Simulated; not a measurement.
System: fcc Pd. Method: BLYP (plane waves, PAW).

Run with plane-wave cutoff 520 eV, 24×24×24 k mesh, Fermi–Dirac smearing 0.05 eV, scalar-relativistic PAW data made under PBE.

Cell (relaxed at this level):

```cif
data_Pd
_chemical_formula_sum 'Pd1'
_space_group_name_H-M_alt 'P 1'
_space_group_IT_number 1
_cell_length_a 2.84785
_cell_length_b 2.84785
_cell_length_c 2.84785
_cell_angle_alpha 60.000
_cell_angle_beta 60.000
_cell_angle_gamma 60.000
loop_
_space_group_symop_operation_xyz
  'x, y, z'
loop_
_atom_site_label
_atom_site_type_symbol
_atom_site_fract_x
_atom_site_fract_y
_atom_site_fract_z
_atom_site_occupancy
Pd1 Pd 0.00000 0.00000 0.00000 1
```

Give the computed bulk modulus B0 and pressure derivative B′ of the bulk modulus.


bulk modulus B0: 135 GPa
pressure derivative B′ of the bulk modulus: 5.6

The run finds no gap.

Measured, for comparison: bulk modulus 195 GPa (zero-point energy and finite temperature contributions removed, our sources range from 187 to 198; as tabulated in doi:10.1021/acs.jctc.3c00612). Computed (rounded) less measured: bulk modulus -31 % (-28 % to -32 % over the range).

Note: the cell's volume is over a tenth larger than the published one for the same fcc phase: BLYP's own overestimate.

The computed numbers hold no vibrational or temperature effects.
